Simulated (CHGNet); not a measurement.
**Rock-salt SrS**

Computed with the machine-learned potential CHGNet 0.3.0 (trained on PBE and PBE+U data).

Cell: relaxed at this level.

```yaml
equilibrium_lattice_constant_a: 6.068 Å
volume_per_atom: 27.93 Å³/atom
```

Measured, for comparison: lattice constant a 6.024 Å, equilibrium volume per atom 27.32 Å³/atom (temperature not stated, no zero-point or thermal correction; as tabulated in Roshan et al. (2021), arXiv:2110.13857). Computed (rounded) less measured: lattice constant a +0.7 %, equilibrium volume per atom +2.2 %.

A machine-learned potential is trained on density-functional data: it inherits that level's misses and adds fitting errors of its own.
